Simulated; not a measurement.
**AlP₂H (triplet): wB97M-V, B2PLYP, RPA-PBE over vertical spin and charge gaps and displaced geometries, cc-pVDZ**

How well do these functionals follow the top wave-function level for AlP₂H (triplet) over vertical spin and charge gaps and displaced geometries?

Program: an electronic-structure code, Gaussian basis. Level of theory: cc-pVDZ, all electrons in the functionals, frozen cores in the correlation of double hybrids and RPA. These are calculated values, not measurements.

The runs, in order: wB97M-V, B2PLYP, RPA-PBE, at charge 0, triplet; charge 0, singlet; charge 0, quintet; charge 1, doublet; charge 1, quartet; displaced geometry v1; displaced geometry v2.

28 further runs of the same task are left out: 4 for a known fault of the program, 7 that didn't finish, 17 set aside as unsound or not needed.

### 1 The geometry

The geometry is a PBE0/def2-TZVP stationary point (not a proven minimum).

4 atoms, charge 0, spin multiplicity 3.

Atoms are counted from 1 here; the program's logs count them from 0.

Bond lengths: Al1–P2 2.256 Å, Al1–P3 2.256 Å, Al1–H4 1.569 Å, P2–P3 2.130 Å. Angles: P2–Al1–P3 56.3°, P2–Al1–H4 151.8°, P3–Al1–H4 151.8°, Al1–P2–P3 61.8°, Al1–P3–P2 61.8°.

Geometry (Å):

```xyz
4

Al    0.0000    0.0000    1.3526
P     0.0000    1.0648   -0.6367
P     0.0000   -1.0648   -0.6367
H     0.0000    0.0000    2.9219
```

No dispersion term is added; wB97M-V holds VV10 nonlocal correlation.

The geometry shown and the zero of energy belong to the point charge 0, triplet. The yardstick, UCCSDT(Q), and other wave-function levels (R restricted, U unrestricted, valence and pair active spaces) come from earlier runs.

### 2 wB97M-V, charge 0, triplet

Contents of in.yaml:

```yaml
crystal:
  periodic: [false, false, false]
  atoms:
    - {symbol: Al, position_ang: [0.000000, 0.000000, 1.352626]}
    - {symbol: P, position_ang: [0.000000, 1.064756, -0.636684]}
    - {symbol: P, position_ang: [0.000000, -1.064755, -0.636684]}
    - {symbol: H, position_ang: [0.000000, 0.000000, 2.921863]}
basis:
  gaussian: {orbitals: cc-pVDZ}
magnetization: {spin_polarized: true, initial_magnetization: 2}
hamiltonian: {xc: {name: wB97M-V}}
output: {forces: true, orbitals: {seedname: orbitals}}
```

The run is started by

```sh
$ dft run in.yaml --threads 1 --pin off --events-out ev --progress --plain --max-ram 2393MiB
```

The program printed, shortened:

```text
Functional definition: wB97M-V
  name "wB97M-V"
  cite "Mardirossian & Head-Gordon, J. Chem. Phys. 144, 214110 (2016) doi:10.1063/1.4952647"
  cite "Becke, J. Chem. Phys. 107, 8554 (1997) doi:10.1063/1.475007"
  cite "Vydrov & Van Voorhis, J. Chem. Phys. 133, 244103 (2010) doi:10.1063/1.3521275"
  # Of w^i u^j: cxij and so on, Table III.
[...]
  gx(w, u) = 1 - cx + cx01*u + cx10*w
  gss(w, u) = css00 + css04*u^4 + css10*w + css20*w^2 + css43*w^4*u^3
  gos(w, u) = cos00 + cos10*w + (cos20 + cos21*u)*w^2 + (cos60 + cos61*u)*w^6
[...]
      + integral(e_c_pw_mod_opposite_spin*gos(b97_w_opposite, b97_u_opposite)) + vv10(b, c)
608 factors; integrals over basis functions are off by at most 1.3e-3 eV
189 factors; integrals over basis functions are off by at most 1.3e-5 eV
[...]
mean field -25187.62675026 eV, -925.6282102853 hartree, gradient 5.0e-5 eV, S^2 2.012805; 1 other end points of the search recorded, 0 dependent functions left out
[...]
reference -25187.62679003 eV, -925.6282117469 hartree; 23, 21 occupied and 36, 38 virtual orbitals, 608 factors
Total energy: -25187.62679003 eV, -925.6282117469 hartree
Atom 0 at     0.000000     0.000000     1.352626 Å, force     0.000000     0.000000     0.522562 eV/Å
Atom 1 at     0.000000     1.064756    -0.636684 Å, force    -0.000000     0.464006    -0.241049 eV/Å
Atom 2 at     0.000000    -1.064755    -0.636684 Å, force    -0.000000    -0.464006    -0.241049 eV/Å
Atom 3 at     0.000000     0.000000     2.921863 Å, force    -0.000000     0.000000    -0.040463 eV/Å
Dipole moment:    -0.000000    -0.000000     0.501872 e Å
```

It took 13 s on 1 thread of Arm Neoverse V2, shared host; peak memory 0.27 GiB.

From the report: ⟨S²⟩ of the determinant 2.013 (pure triplet: 2.00).

### 3 wB97M-V, charge 0, singlet

Edit in.yaml of step 2 so:

```diff
@@ -9,4 +9,4 @@
   gaussian: {orbitals: cc-pVDZ}
-magnetization: {spin_polarized: true, initial_magnetization: 2}
+magnetization: {spin_polarized: true, initial_magnetization: 0}
 hamiltonian: {xc: {name: wB97M-V}}
-output: {forces: true, orbitals: {seedname: orbitals}}
+output: {orbitals: {seedname: orbitals}}
```

Launched as before.

The program printed, shortened:

```text
Functional definition: wB97M-V
  name "wB97M-V"
  cite "Mardirossian & Head-Gordon, J. Chem. Phys. 144, 214110 (2016) doi:10.1063/1.4952647"
  cite "Becke, J. Chem. Phys. 107, 8554 (1997) doi:10.1063/1.475007"
  cite "Vydrov & Van Voorhis, J. Chem. Phys. 133, 244103 (2010) doi:10.1063/1.3521275"
  # Of w^i u^j: cxij and so on, Table III.
[...]
  gx(w, u) = 1 - cx + cx01*u + cx10*w
  gss(w, u) = css00 + css04*u^4 + css10*w + css20*w^2 + css43*w^4*u^3
  gos(w, u) = cos00 + cos10*w + (cos20 + cos21*u)*w^2 + (cos60 + cos61*u)*w^6
[...]
      + integral(e_c_pw_mod_opposite_spin*gos(b97_w_opposite, b97_u_opposite)) + vv10(b, c)
608 factors; integrals over basis functions are off by at most 1.3e-3 eV
189 factors; integrals over basis functions are off by at most 1.3e-5 eV
[...]
mean field -25188.75303183 eV, -925.6696003697 hartree, gradient 8.0e-6 eV, S^2 0.000000; 2 other end points of the search recorded, 0 dependent functions left out
reference -25188.75307192 eV, -925.6696018431 hartree; 22, 22 occupied and 37, 37 virtual orbitals, 608 factors
Total energy: -25188.75307192 eV, -925.6696018431 hartree
```

Run time: 11 s. Hardware: 1 thread of Arm Neoverse V2, shared host; peak memory 0.27 GiB.

From the report: ⟨S²⟩ of the determinant 0.000 (pure singlet: 0.00).

From charge 0, triplet: -1.126 eV.

### 4 wB97M-V, charge 0, quintet

Edit in.yaml of step 3 so:

```diff
@@ -9,4 +9,4 @@
   gaussian: {orbitals: cc-pVDZ}
-magnetization: {spin_polarized: true, initial_magnetization: 0}
+magnetization: {spin_polarized: true, initial_magnetization: 4}
 hamiltonian: {xc: {name: wB97M-V}}
-output: {orbitals: {seedname: orbitals}}
+output: {forces: true, orbitals: {seedname: orbitals}}
```

Same command.

The program printed, shortened:

```text
Functional definition: wB97M-V
  name "wB97M-V"
  cite "Mardirossian & Head-Gordon, J. Chem. Phys. 144, 214110 (2016) doi:10.1063/1.4952647"
  cite "Becke, J. Chem. Phys. 107, 8554 (1997) doi:10.1063/1.475007"
  cite "Vydrov & Van Voorhis, J. Chem. Phys. 133, 244103 (2010) doi:10.1063/1.3521275"
  # Of w^i u^j: cxij and so on, Table III.
[...]
  gx(w, u) = 1 - cx + cx01*u + cx10*w
  gss(w, u) = css00 + css04*u^4 + css10*w + css20*w^2 + css43*w^4*u^3
  gos(w, u) = cos00 + cos10*w + (cos20 + cos21*u)*w^2 + (cos60 + cos61*u)*w^6
[...]
      + integral(e_c_pw_mod_opposite_spin*gos(b97_w_opposite, b97_u_opposite)) + vv10(b, c)
608 factors; integrals over basis functions are off by at most 1.3e-3 eV
189 factors; integrals over basis functions are off by at most 1.3e-5 eV
[...]
mean field -25183.61492915 eV, -925.4807785791 hartree, gradient 1.6e-5 eV, S^2 6.008175; 3 other end points of the search recorded, 0 dependent functions left out
[...]
reference -25183.61496720 eV, -925.4807799773 hartree; 24, 20 occupied and 35, 39 virtual orbitals, 608 factors
Total energy: -25183.61496720 eV, -925.4807799773 hartree
Atom 0 at     0.000000     0.000000     1.352626 Å, force     0.000000    -0.000000     4.021270 eV/Å
Atom 1 at     0.000000     1.064756    -0.636684 Å, force    -0.000000     2.374710    -1.914495 eV/Å
Atom 2 at     0.000000    -1.064755    -0.636684 Å, force     0.000000    -2.374710    -1.914495 eV/Å
Atom 3 at     0.000000     0.000000     2.921863 Å, force     0.000000     0.000000    -0.192279 eV/Å
Dipole moment:    -0.000000     0.000000    -0.362935 e Å
```

Run time: 37 s. Hardware: 1 thread of Arm Neoverse V2, shared host; peak memory 0.27 GiB.

From the report: ⟨S²⟩ of the determinant 6.008 (pure quintet: 6.00).

From charge 0, triplet: +4.012 eV.

### 5 wB97M-V, charge 1, doublet

Edit in.yaml of step 4 so:

```diff
@@ -9,4 +9,5 @@
   gaussian: {orbitals: cc-pVDZ}
-magnetization: {spin_polarized: true, initial_magnetization: 4}
+total_charge: 1
+magnetization: {spin_polarized: true, initial_magnetization: 1}
 hamiltonian: {xc: {name: wB97M-V}}
-output: {forces: true, orbitals: {seedname: orbitals}}
+output: {orbitals: {seedname: orbitals}}
```

Same command.

The program printed, shortened:

```text
Functional definition: wB97M-V
  name "wB97M-V"
  cite "Mardirossian & Head-Gordon, J. Chem. Phys. 144, 214110 (2016) doi:10.1063/1.4952647"
  cite "Becke, J. Chem. Phys. 107, 8554 (1997) doi:10.1063/1.475007"
  cite "Vydrov & Van Voorhis, J. Chem. Phys. 133, 244103 (2010) doi:10.1063/1.3521275"
  # Of w^i u^j: cxij and so on, Table III.
[...]
  gx(w, u) = 1 - cx + cx01*u + cx10*w
  gss(w, u) = css00 + css04*u^4 + css10*w + css20*w^2 + css43*w^4*u^3
  gos(w, u) = cos00 + cos10*w + (cos20 + cos21*u)*w^2 + (cos60 + cos61*u)*w^6
[...]
      + integral(e_c_pw_mod_opposite_spin*gos(b97_w_opposite, b97_u_opposite)) + vv10(b, c)
608 factors; integrals over basis functions are off by at most 1.3e-3 eV
189 factors; integrals over basis functions are off by at most 1.3e-5 eV
[...]
mean field -25180.83024443 eV, -925.3784433031 hartree, gradient 3.2e-5 eV, S^2 0.753616; 1 other end points of the search recorded, 0 dependent functions left out
reference -25180.83028545 eV, -925.3784448104 hartree; 22, 21 occupied and 37, 38 virtual orbitals, 608 factors
Total energy: -25180.83028545 eV, -925.3784448104 hartree
```

It took 12 s on 1 thread of Arm Neoverse V2, shared host; peak memory 0.27 GiB.

From the report: ⟨S²⟩ of the determinant 0.754 (pure doublet: 0.75).

From charge 0, triplet: +6.797 eV.

### 6 wB97M-V, charge 1, quartet

Edit in.yaml of step 5 so:

```diff
@@ -10,4 +10,4 @@
 total_charge: 1
-magnetization: {spin_polarized: true, initial_magnetization: 1}
+magnetization: {spin_polarized: true, initial_magnetization: 3}
 hamiltonian: {xc: {name: wB97M-V}}
-output: {orbitals: {seedname: orbitals}}
+output: {forces: true, orbitals: {seedname: orbitals}}
```

Same command.

The program printed, shortened:

```text
Functional definition: wB97M-V
  name "wB97M-V"
  cite "Mardirossian & Head-Gordon, J. Chem. Phys. 144, 214110 (2016) doi:10.1063/1.4952647"
  cite "Becke, J. Chem. Phys. 107, 8554 (1997) doi:10.1063/1.475007"
  cite "Vydrov & Van Voorhis, J. Chem. Phys. 133, 244103 (2010) doi:10.1063/1.3521275"
  # Of w^i u^j: cxij and so on, Table III.
[...]
  gx(w, u) = 1 - cx + cx01*u + cx10*w
  gss(w, u) = css00 + css04*u^4 + css10*w + css20*w^2 + css43*w^4*u^3
  gos(w, u) = cos00 + cos10*w + (cos20 + cos21*u)*w^2 + (cos60 + cos61*u)*w^6
[...]
      + integral(e_c_pw_mod_opposite_spin*gos(b97_w_opposite, b97_u_opposite)) + vv10(b, c)
608 factors; integrals over basis functions are off by at most 1.3e-3 eV
189 factors; integrals over basis functions are off by at most 1.3e-5 eV
[...]
mean field -25178.45187315 eV, -925.2910397706 hartree, gradient 6.6e-7 eV, S^2 3.756449; 3 other end points of the search recorded, 0 dependent functions left out
[...]
reference -25178.45191401 eV, -925.2910412722 hartree; 23, 20 occupied and 36, 39 virtual orbitals, 608 factors
Total energy: -25178.45191401 eV, -925.2910412722 hartree
Atom 0 at     0.000000     0.000000     1.352626 Å, force     0.000000    -0.000000     2.932864 eV/Å
Atom 1 at     0.000000     1.064756    -0.636684 Å, force    -0.000000     2.996826    -1.335238 eV/Å
Atom 2 at     0.000000    -1.064755    -0.636684 Å, force     0.000000    -2.996826    -1.335238 eV/Å
Atom 3 at     0.000000     0.000000     2.921863 Å, force    -0.000000     0.000000    -0.262389 eV/Å
Dipole moment:    -0.000000     0.000000     0.473786 e Å
```

Wall time 34 s (1 thread of Arm Neoverse V2, shared host); peak memory 0.28 GiB.

From the report: ⟨S²⟩ of the determinant 3.756 (pure quartet: 3.75).

From charge 0, triplet: +9.175 eV.

### 7 wB97M-V, displaced geometry v1

Contents of in.yaml:

```yaml
crystal:
  periodic: [false, false, false]
  atoms:
    - {symbol: Al, position_ang: [-0.015321, -0.009086, 1.375252]}
    - {symbol: P, position_ang: [-0.016154, 1.039525, -0.625212]}
    - {symbol: P, position_ang: [0.031810, -1.030676, -0.667823]}
    - {symbol: H, position_ang: [-0.070967, -0.028731, 2.920526]}
basis:
  gaussian: {orbitals: cc-pVDZ}
magnetization: {spin_polarized: true, initial_magnetization: 2}
hamiltonian: {xc: {name: wB97M-V}}
output: {forces: true, orbitals: {seedname: orbitals}}
```

Launched as before.

The program printed, shortened:

```text
Functional definition: wB97M-V
  name "wB97M-V"
  cite "Mardirossian & Head-Gordon, J. Chem. Phys. 144, 214110 (2016) doi:10.1063/1.4952647"
  cite "Becke, J. Chem. Phys. 107, 8554 (1997) doi:10.1063/1.475007"
  cite "Vydrov & Van Voorhis, J. Chem. Phys. 133, 244103 (2010) doi:10.1063/1.3521275"
  # Of w^i u^j: cxij and so on, Table III.
[...]
  gx(w, u) = 1 - cx + cx01*u + cx10*w
  gss(w, u) = css00 + css04*u^4 + css10*w + css20*w^2 + css43*w^4*u^3
  gos(w, u) = cos00 + cos10*w + (cos20 + cos21*u)*w^2 + (cos60 + cos61*u)*w^6
[...]
      + integral(e_c_pw_mod_opposite_spin*gos(b97_w_opposite, b97_u_opposite)) + vv10(b, c)
608 factors; integrals over basis functions are off by at most 1.2e-3 eV
189 factors; integrals over basis functions are off by at most 1.4e-5 eV
[...]
mean field -25187.57597244 eV, -925.6263442349 hartree, gradient 6.3e-5 eV, S^2 2.011421; 2 other end points of the search recorded, 0 dependent functions left out
[...]
reference -25187.57601225 eV, -925.6263456981 hartree; 23, 21 occupied and 36, 38 virtual orbitals, 608 factors
Total energy: -25187.57601225 eV, -925.6263456981 hartree
Atom 0 at    -0.015321    -0.009086     1.375252 Å, force    -0.035556    -0.040119    -0.169748 eV/Å
Atom 1 at    -0.016154     1.039525    -0.625212 Å, force    -0.024206     1.540447    -0.084226 eV/Å
Atom 2 at     0.031810    -1.030676    -0.667823 Å, force     0.043760    -1.484818    -0.021317 eV/Å
Atom 3 at    -0.070967    -0.028731     2.920526 Å, force     0.016003    -0.015510     0.275291 eV/Å
Dipole moment:     0.001811    -0.005437     0.545704 e Å
```

Run time: 15 s. Hardware: 1 thread of Arm Neoverse V2, shared host; peak memory 0.26 GiB.

From the report: ⟨S²⟩ of the determinant 2.011 (pure triplet: 2.00).

From charge 0, triplet: +0.051 eV.

### 8 wB97M-V, displaced geometry v2

Contents of in.yaml:

```yaml
crystal:
  periodic: [false, false, false]
  atoms:
    - {symbol: Al, position_ang: [0.087233, 0.006289, 1.347215]}
    - {symbol: P, position_ang: [-0.077641, 1.079417, -0.630502]}
    - {symbol: P, position_ang: [-0.001020, -1.082518, -0.638680]}
    - {symbol: H, position_ang: [0.082088, -0.073029, 2.938080]}
basis:
  gaussian: {orbitals: cc-pVDZ}
magnetization: {spin_polarized: true, initial_magnetization: 2}
hamiltonian: {xc: {name: wB97M-V}}
output: {forces: true, orbitals: {seedname: orbitals}}
```

The command is unchanged.

The program printed, shortened:

```text
Functional definition: wB97M-V
  name "wB97M-V"
  cite "Mardirossian & Head-Gordon, J. Chem. Phys. 144, 214110 (2016) doi:10.1063/1.4952647"
  cite "Becke, J. Chem. Phys. 107, 8554 (1997) doi:10.1063/1.475007"
  cite "Vydrov & Van Voorhis, J. Chem. Phys. 133, 244103 (2010) doi:10.1063/1.3521275"
  # Of w^i u^j: cxij and so on, Table III.
[...]
  gx(w, u) = 1 - cx + cx01*u + cx10*w
  gss(w, u) = css00 + css04*u^4 + css10*w + css20*w^2 + css43*w^4*u^3
  gos(w, u) = cos00 + cos10*w + (cos20 + cos21*u)*w^2 + (cos60 + cos61*u)*w^6
[...]
      + integral(e_c_pw_mod_opposite_spin*gos(b97_w_opposite, b97_u_opposite)) + vv10(b, c)
608 factors; integrals over basis functions are off by at most 1.3e-3 eV
189 factors; integrals over basis functions are off by at most 1.4e-5 eV
[...]
mean field -25187.62143808 eV, -925.6280150663 hartree, gradient 4.2e-5 eV, S^2 2.013844; 4 other end points of the search recorded, 0 dependent functions left out
[...]
reference -25187.62147787 eV, -925.6280165288 hartree; 23, 21 occupied and 36, 38 virtual orbitals, 608 factors
Total energy: -25187.62147787 eV, -925.6280165288 hartree
Atom 0 at     0.087233     0.006289     1.347215 Å, force    -0.096591    -0.070584     0.769059 eV/Å
Atom 1 at    -0.077641     1.079417    -0.630502 Å, force     0.018766    -0.077163    -0.191422 eV/Å
Atom 2 at    -0.001020    -1.082518    -0.638680 Å, force     0.009170     0.087233    -0.233024 eV/Å
Atom 3 at     0.082088    -0.073029     2.938080 Å, force     0.068655     0.060514    -0.344612 eV/Å
Dipole moment:     0.052699     0.012541     0.483380 e Å
```

Wall time 17 s (1 thread of Arm Neoverse V2, shared host); peak memory 0.27 GiB.

From the report: ⟨S²⟩ of the determinant 2.014 (pure triplet: 2.00).

From charge 0, triplet: +0.005 eV.

### 9 B2PLYP, charge 0, triplet

Contents of in.yaml:

```yaml
crystal:
  periodic: [false, false, false]
  atoms:
    - {symbol: Al, position_ang: [0.000000, 0.000000, 1.352626]}
    - {symbol: P, position_ang: [0.000000, 1.064756, -0.636684]}
    - {symbol: P, position_ang: [0.000000, -1.064755, -0.636684]}
    - {symbol: H, position_ang: [0.000000, 0.000000, 2.921863]}
basis:
  gaussian: {orbitals: cc-pVDZ}
magnetization: {spin_polarized: true, initial_magnetization: 2}
hamiltonian: {xc: {name: B2PLYP}}
correlation: {electrons: outside_noble_gas}
```

Launched as before.

The program printed, shortened:

```text
Functional definition: B2PLYP
  name "B2PLYP"
  cite "Grimme, J. Chem. Phys. 124, 034108 (2006) doi:10.1063/1.2148954"
  cite "Becke, Phys. Rev. A 38, 3098 (1988) doi:10.1103/PhysRevA.38.3098"
  cite "Lee, Yang & Parr, Phys. Rev. B 37, 785 (1988) doi:10.1103/PhysRevB.37.785"
[...]
608 factors; integrals over basis functions are off by at most 1.3e-3 eV
[...]
mean field -25176.19234573 eV, -925.2080036696 hartree, gradient 7.0e-6 eV, S^2 2.037628; 2 other end points of the search recorded, 0 dependent functions left out
15 core orbitals not correlated: weight in the atoms' cores, before any rotation towards them, 1.000 or more for the frozen orbitals, at most 0.000 for the correlated occupied ones
reference -25176.19249132 eV, -925.2080090197 hartree; 8, 6 occupied and 36, 38 virtual orbitals, 608 factors
second order -9.36522207 eV of doubles, -0.00000000 eV of singles
Total energy: -25178.72110127 eV, -925.3009337216 hartree
```

Run time: 3 s. Hardware: 1 thread of Arm Neoverse V2, shared host.

From the report: ⟨S²⟩ of the determinant 2.038 (pure triplet: 2.00).

### 10 B2PLYP, charge 0, singlet

Edit in.yaml of step 9 so:

```diff
@@ -9,3 +9,3 @@
   gaussian: {orbitals: cc-pVDZ}
-magnetization: {spin_polarized: true, initial_magnetization: 2}
+magnetization: {spin_polarized: true, initial_magnetization: 0}
 hamiltonian: {xc: {name: B2PLYP}}
```

The command is unchanged.

The program printed, shortened:

```text
Functional definition: B2PLYP
  name "B2PLYP"
  cite "Grimme, J. Chem. Phys. 124, 034108 (2006) doi:10.1063/1.2148954"
  cite "Becke, Phys. Rev. A 38, 3098 (1988) doi:10.1103/PhysRevA.38.3098"
  cite "Lee, Yang & Parr, Phys. Rev. B 37, 785 (1988) doi:10.1103/PhysRevB.37.785"
[...]
608 factors; integrals over basis functions are off by at most 1.3e-3 eV
[...]
mean field -25177.06126879 eV, -925.2399360029 hartree, gradient 1.1e-6 eV, S^2 0.000000; 4 other end points of the search recorded, 0 dependent functions left out
15 core orbitals not correlated: weight in the atoms' cores, before any rotation towards them, 1.000 or more for the frozen orbitals, at most 0.000 for the correlated occupied ones
reference -25177.06141493 eV, -925.2399413734 hartree; 7, 7 occupied and 37, 37 virtual orbitals, 608 factors
second order -10.04389887 eV of doubles, -0.00000000 eV of singles
Total energy: -25179.77326762 eV, -925.3396001217 hartree
```

Run time: 3.7 s. Hardware: 1 thread of Arm Neoverse V2, shared host.

From the report: ⟨S²⟩ of the determinant 0.000 (pure singlet: 0.00).

From charge 0, triplet: -1.052 eV.

### 11 B2PLYP, charge 0, quintet

Edit in.yaml of step 10 so:

```diff
@@ -9,3 +9,3 @@
   gaussian: {orbitals: cc-pVDZ}
-magnetization: {spin_polarized: true, initial_magnetization: 0}
+magnetization: {spin_polarized: true, initial_magnetization: 4}
 hamiltonian: {xc: {name: B2PLYP}}
```

Launched as before.

The program printed, shortened:

```text
Functional definition: B2PLYP
  name "B2PLYP"
  cite "Grimme, J. Chem. Phys. 124, 034108 (2006) doi:10.1063/1.2148954"
  cite "Becke, Phys. Rev. A 38, 3098 (1988) doi:10.1103/PhysRevA.38.3098"
  cite "Lee, Yang & Parr, Phys. Rev. B 37, 785 (1988) doi:10.1103/PhysRevB.37.785"
[...]
608 factors; integrals over basis functions are off by at most 1.3e-3 eV
[...]
mean field -25172.62743569 eV, -925.0769956419 hartree, gradient 7.8e-7 eV, S^2 6.027761; 6 other end points of the search recorded, 0 dependent functions left out
15 core orbitals not correlated: weight in the atoms' cores, before any rotation towards them, 1.000 or more for the frozen orbitals, at most 0.000 for the correlated occupied ones
reference -25172.62757907 eV, -925.0770009110 hartree; 9, 5 occupied and 35, 39 virtual orbitals, 608 factors
second order -8.02896400 eV of doubles, -0.00000000 eV of singles
Total energy: -25174.79539935 eV, -925.1566668369 hartree
```

It took 8 s on 1 thread of Arm Neoverse V2, shared host.

From the report: ⟨S²⟩ of the determinant 6.028 (pure quintet: 6.00).

From charge 0, triplet: +3.926 eV.

### 12 B2PLYP, charge 1, doublet

Edit in.yaml of step 11 so:

```diff
@@ -9,3 +9,4 @@
   gaussian: {orbitals: cc-pVDZ}
-magnetization: {spin_polarized: true, initial_magnetization: 4}
+total_charge: 1
+magnetization: {spin_polarized: true, initial_magnetization: 1}
 hamiltonian: {xc: {name: B2PLYP}}
```

The command is unchanged.

The program printed, shortened:

```text
Functional definition: B2PLYP
  name "B2PLYP"
  cite "Grimme, J. Chem. Phys. 124, 034108 (2006) doi:10.1063/1.2148954"
  cite "Becke, Phys. Rev. A 38, 3098 (1988) doi:10.1103/PhysRevA.38.3098"
  cite "Lee, Yang & Parr, Phys. Rev. B 37, 785 (1988) doi:10.1103/PhysRevB.37.785"
[...]
608 factors; integrals over basis functions are off by at most 1.3e-3 eV
[...]
mean field -25169.43430720 eV, -924.9596503345 hartree, gradient 5.8e-7 eV, S^2 0.762353; 4 other end points of the search recorded, 0 dependent functions left out
15 core orbitals not correlated: weight in the atoms' cores, before any rotation towards them, 1.000 or more for the frozen orbitals, at most 0.000 for the correlated occupied ones
reference -25169.43445134 eV, -924.9596556314 hartree; 7, 6 occupied and 37, 38 virtual orbitals, 608 factors
second order -9.65129676 eV of doubles, -0.00000000 eV of singles
Total energy: -25172.04030147 eV, -925.0554188572 hartree
```

It took 4.1 s on 1 thread of Arm Neoverse V2, shared host.

From the report: ⟨S²⟩ of the determinant 0.762 (pure doublet: 0.75).

From charge 0, triplet: +6.681 eV.

(Part 1 of 2 ends here.)
